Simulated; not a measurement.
According to PBE (plane waves, PAW), MgTe in the zinc blende structure (F-43m) relaxes to a = 6.509 Å. Te has 4 nearest neighbours from 2.82 Å (tetrahedral); Mg has 4 nearest neighbours from 2.82 Å (tetrahedral). Against the elements it lies at -0.88 eV/atom, with no fitted shifts.

It is gapped at this level: 2.33 eV (direct). The valence maximum lies at Γ and the conduction minimum at Γ. HSE06 on the same cell gives 3.17 eV. Gap from PBE with spin–orbit coupling: 2.07 eV. Electrons at the band edge weigh 0.17 mₑ (isotropic).

The bulk modulus is 33.9 GPa. The relaxed-ion elastic constants in GPa are C11 = 44.1, C12 = 28.9, C44 = 17.4. The elastic constants imply a Debye temperature near 190 K. Perturbation theory gives ε∞ = 5.51. Letting the ions move raises it to ε0 = 8.01. Born charges are Te -1.94, Mg +1.94 e. The phonon dispersion is stable (no imaginary branch). Without the LO–TO term the highest mode at Γ lies at 230 cm⁻¹. Bader charges are Te -1.54, Mg +1.54 e.

Measured, for comparison: gap (eV) 3.67 [0 K or low temperature; 2 K; as given in arXiv:1206.3780] against 2.33 (2.07 with spin–orbit coupling); HSE06 3.17. The calculation is for a static lattice.

The PBE relaxation kept the symmetry of its start. The references are the lowest solids computed at this level, not always the standard phases. Scalar-relativistic: spin–orbit coupling is off unless named, which matters more the heavier the elements.

Potentials: the later of the program's two PAW sets.
